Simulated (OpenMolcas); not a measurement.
# One shape, several levels: OCS (carbonyl sulfide)

We compute a comparison of 6 runs (HF/STO-3G, B3LYP/6-31G*, B3LYP/def2-TZVP, r2SCAN/def2-TZVP, MP2/def2-TZVP, CCSD(T)/def2-TZVP) of OCS (carbonyl sulfide). 

The results are computed with OpenMolcas 26.06.

1 further run of the same task is left out (set aside as unsound or not needed).

**What is known from experiment.**

Microwave absorption spectroscopy gives ground-state bond lengths of $116 \pm 2$ pm for O–C and $156 \pm 3$ pm for C–S, quoted from earlier work [4]. These margins are unusually wide for microwave work on so small a molecule.

Laser-induced electron diffraction images the molecule within femtoseconds of ionization. For a cold beam of nearly pure ground-state OCS, a fit of scattering theory to the data gives $115 \pm 3$ pm for O–C and $155 \pm 4$ pm for C–S [4]. Both agree with the microwave values within the uncertainties. Freeing the O–S distance in the fit gives 270 pm, which the source takes as a linear molecule without sign of stretching [4].

Infrared spectroscopy of ices gives band positions for OCS in condensed surroundings. The C–O stretch lies at $2049\ \mathrm{cm^{-1}}$ in solid OCS on compact amorphous solid water at 10 K [2], and near $2040\ \mathrm{cm^{-1}}$ for OCS formed in irradiated CO:H$_2$S ice at 6 and 25 K [3]. In irradiated $^{13}$C$^{18}$O:CS$_2$ ice at 7 K, $^{18}$O$^{13}$CS is clearly identified at $1955\ \mathrm{cm^{-1}}$, whereas the $^{18}$OCS feature at $2009\ \mathrm{cm^{-1}}$ overlaps with C$_3$S$_2$ bands [3]. A band at $860\ \mathrm{cm^{-1}}$, seen when OCS and H atoms are codeposited on the water ice at 10 K, is assigned to the C–S stretch [2]. A harmonic calculation on the free molecule should place the C–O stretch higher, because anharmonicity lowers the fundamental by roughly $30\ \mathrm{cm^{-1}}$ and the ice lowers it further.

Infrared measurements in liquid argon give complexation enthalpies, from which energies for the isolated tetrel-bonded complexes are derived with large computed solvation, thermal and zero-point corrections: $-14.1 \pm 0.9$ kJ/mol with trimethylamine and $-13.6 \pm 1.2$ kJ/mol with dimethyl ether [1]. The difference lies within the uncertainties.

The experimental dipole moment, quoted from earlier work, is 0.715 D, described as pointing from O to S [1].

Sources

[1] "A Combined Experimental/Quantum-Chemical Study of Tetrel, Pnictogen, and Chalcogen Bonds of Linear Triatomic Molecules" (2021, doi:10.3390/molecules26226767)
[2] "Successive H-atom addition to solid OCS on compact amorphous solid water" (2021, arXiv:2109.02296)
[3] "Ice origins of OCS and chemistry of CS2-bearing ice mantles" (2024, arXiv:2410.07736)
[4] "Atomic-resolution imaging of carbonyl sulfide by laser-induced electron diffraction" (2019, arXiv:1905.03541)

The runs below aren't set against these values.

## (1) The structure to begin with

OCS: 3 atoms, total charge 0, spin state singlet. SMILES: `O=C=S`. The shape is that of a GFN2-xTB optimisation.

Bond lengths: O1–C2 1.154 Å, C2–S3 1.538 Å. Angles: O1–C2–S3 179.7°.

## (2) Energy and forces at HF/STO-3G (run 1)

job.inp reads:

```
&GATEWAY
  BASLIB = $CurrDir
  BASISSET
  O.STO-3G....
  O1 0.917690 0.682680 0.579560 angstrom
  End of Basis
  BASISSET
  C.STO-3G....
  C2 0.092740 0.066300 0.058350 angstrom
  End of Basis
  BASISSET
  S.STO-3G....
  S3 -1.010430 -0.748980 -0.637910 angstrom
  End of Basis

&SEWARD

&SCF
  THRESHOLDS = 1e-10 1e-07 1e-07 1e-05
  PRORBITALS = 1 2

&ALASKA
```

The basis set STO-3G is read from a file made from the Basis Set Exchange's data (not shown).

Started as:

```
$ export MOLCAS_MEM=1860
$ pymolcas job.inp > job.log
```

Output:

```text
--- Start Module: gateway ---
[...]
--- Stop Module: gateway /rc=_RC_ALL_IS_WELL_ ---
[...]
      Basis functions           19
[...]
--- Start Module: scf ---
[...]
       Convergence after  12 Iterations
[...]
::    Total SCF energy                               -504.4026477970
[...]
      Total spin, S                                     0.0000000000
[...]
      Total electronic charge=   30.000000
      Total            charge=   -0.000000
[...]
      Dipole Moment (debye):
      Origin of the operator (angstrom)=   -0.2754   -0.2040   -0.1738
                   X= -1.1633E-01               Y= -9.2810E-02               Z= -7.3977E-02           Total=  1.6619E-01
      Quadrupole Moment (debye*angstrom):
[...]
--- Stop Module: scf /rc=_RC_ALL_IS_WELL_ ---
[...]
--- Start Module: alaska ---
[...]
 *              Molecular gradients               *
 **************************************************
  Irreducible representation: a
 ------------------------------------------------------------------------------------------
                              X                       Y                       Z
 ------------------------------------------------------------------------------------------
  O1               -4.14595725577023E-02   -3.05787398655877E-02   -2.61619990598625E-02
  C2                3.16408272100452E-02    2.30242027363136E-02    1.99406535887361E-02
  S3                9.81874534763705E-03    7.55453712926979E-03    6.22134547112196E-03
 ------------------------------------------------------------------------------------------
--- Stop Module: alaska /rc=_RC_ALL_IS_WELL_ ---
[...]
```

Run time: 3.9 s. Hardware: 1 thread of AMD EPYC 7R43 (Zen 3), shared host; peak memory 0.37 GiB.

## (3) Energy and forces at B3LYP/6-31G(d) (spherical functions) (run 2)

calc.inp reads:

```
>>> EXPORT MOLCAS_PRINT=2
&GATEWAY
BasLib = $CurrDir
Coord
3
angstrom
O        0.917690       0.682680       0.579560
C        0.092740       0.066300       0.058350
S       -1.010430      -0.748980      -0.637910
Basis = 6-31Gs
Group = NoSym
&SEWARD
GridInput
Grid=UltraFine
End of Grid
&SCF
KSDFT = B3LYP
Thresholds = 1e-10 1e-07 1e-07 1e-05
PrOrbitals = 1 1
&ALASKA
```

The basis set 6-31G* is read from a file made from the Basis Set Exchange's data (not shown).

Started as:

```
$ export MOLCAS_MEM=1860
$ pymolcas calc.inp > calc.log
```

Output:

```text
--- Start Module: gateway ---
[...]
--- Stop Module: gateway /rc=_RC_ALL_IS_WELL_ ---
[...]
      Basis functions           46
[...]
--- Start Module: scf ---
[...]
       Convergence after  16 Iterations
[...]
::    Total KS-DFT energy                            -511.5291168356
[...]
      Total spin, S                                     0.0000000000
[...]
      Total electronic charge=   30.000000
      Total            charge=   -0.000000
[...]
      Dipole Moment (debye):
      Origin of the operator (angstrom)=   -0.2754   -0.2040   -0.1738
                   X= -3.4793E-01               Y= -2.6265E-01               Z= -2.2004E-01           Total=  4.8832E-01
      Quadrupole Moment (debye*angstrom):
[...]
--- Stop Module: scf /rc=_RC_ALL_IS_WELL_ ---
[...]
--- Start Module: alaska ---
[...]
 *              Molecular gradients               *
 **************************************************
  Irreducible representation: a
 ------------------------------------------------------------------------------------------
                              X                       Y                       Z
 ------------------------------------------------------------------------------------------
  O1               -2.02629772816891E-02   -1.47246005712738E-02   -1.27684661120764E-02
  C2               -6.45142382507632E-03   -5.32889923536511E-03   -4.11750313609350E-03
  S3                2.67144011067835E-02    2.00534998066537E-02    1.68859692481558E-02
 ------------------------------------------------------------------------------------------
--- Stop Module: alaska /rc=_RC_ALL_IS_WELL_ ---
[...]
```

It took 11 s on 1 thread of AMD EPYC 7R43 (Zen 3), shared host; peak memory 0.38 GiB.

Runs 3 to 5 aren't shown in full; the table further down has their settings and results.

## (4) A single-point energy at CCSD(T)/def2-TZVP (Cholesky decomposition) (run 6)

mol.inp reads:

```
>>> EXPORT MOLCAS_PRINT=2

&GATEWAY
 BasLib=$CurrDir
 Coord
 3
 angstrom
 O        0.917690       0.682680       0.579560
 C        0.092740       0.066300       0.058350
 S       -1.010430      -0.748980      -0.637910
 Basis=def2-TZVP
 Group=NoSym

&SEWARD
 High

&SCF
 Thresholds=1e-10 1e-07 1e-07 1e-05
 PrOrbitals=1 2

&CHCC
 Frozen=7
 Threshold=1e-08
 MaxIterations=80

&CHT3
 Frozen=7
```

The basis set def2-TZVP is read from a file made from the Basis Set Exchange's data (not shown).

Started as:

```
$ export MOLCAS_MEM=1860
$ pymolcas mol.inp > mol.log
```

Output:

```text
--- Start Module: gateway ---
[...]
--- Stop Module: gateway /rc=_RC_ALL_IS_WELL_ ---
[...]
      Basis functions           99
[...]
       Convergence after  14 Iterations
[...]
::    Total SCF energy                               -510.3397077177
[...]
      Total spin, S                                     0.0000000000
[...]
      Total electronic charge=   30.000000
      Total            charge=   -0.000000
[...]
      Dipole Moment (debye):
      Origin of the operator (angstrom)=   -0.2754   -0.2040   -0.1738
                   X= -6.1498E-01               Y= -4.6188E-01               Z= -3.8874E-01           Total=  8.6177E-01
      Quadrupole Moment (debye*angstrom):
[...]
--- Start Module: chcc ---
[...]
--- Stop Module: chcc /rc=_RC_ALL_IS_WELL_ ---
[...]
--- Start Module: cht3 ---
[...]
--- Stop Module: cht3 /rc=_RC_ALL_IS_WELL_ ---
[...]
```

It took 3.2 min on 1 thread of AMD EPYC 7R43 (Zen 3), shared host; peak memory 0.14 GiB.

## (5) All runs side by side

```
run                                       level  integration grid      task  energy (Eh)  dipole moment (D) of the reference  HOMO energy (eV)  LUMO energy (eV)  wall time
  1                                   HF/STO-3G                 –  gradient  -504.402648                                0.17             -7.63              7.83      3.9 s
  2          B3LYP/6-31G* (spherical functions)         UltraFine  gradient  -511.529117                                0.49             -8.32             -0.71       11 s
  3                             B3LYP/def2-TZVP         UltraFine  gradient  -511.618927                                0.85             -8.45             -1.02       39 s
  4                            r2SCAN/def2-TZVP         UltraFine  gradient  -511.520804                                0.77             -7.77             -1.56       46 s
  5                               MP2/def2-TZVP                 –    energy  -510.880531                                0.86            -11.49              3.15       16 s
  6  CCSD(T)/def2-TZVP (Cholesky decomposition)                 –    energy  -510.915210                                0.86            -11.49              3.15    3.2 min
```

## (6) What came out

| quantity | value |
| --- | --- |
| run 6: total energy | -510.91521 Eh |
| run 6: dipole moment (mean-field density) | 0.86 D |
| run 6: HOMO energy (Hartree–Fock orbitals) | -11.49 eV |
| run 6: LUMO energy (Hartree–Fock orbitals) | 3.15 eV |
| run 6: HOMO–LUMO gap (Hartree–Fock orbitals) | 14.64 eV |
| run 6: correlation energy (7 core orbitals frozen) | -575.5 mEh |
| run 6: (T) correction | -30.75 mEh |

What this shows: Over runs 1, 2, 3, 4 the dipole moment (its size) runs from 0.17 D (HF/STO-3G) to 0.85 D (B3LYP/def2-TZVP). The two ends differ in method and basis. Over runs 1, 2, 3, 4 the HOMO–LUMO gap runs from 6.22 eV (r2SCAN/def2-TZVP) to 15.46 eV (HF/STO-3G). Totals of different functionals can't be ranked against each other. In run 1 the basis is minimal, so the values are rough. All runs together took 5.2 min, the longest 3.2 min.
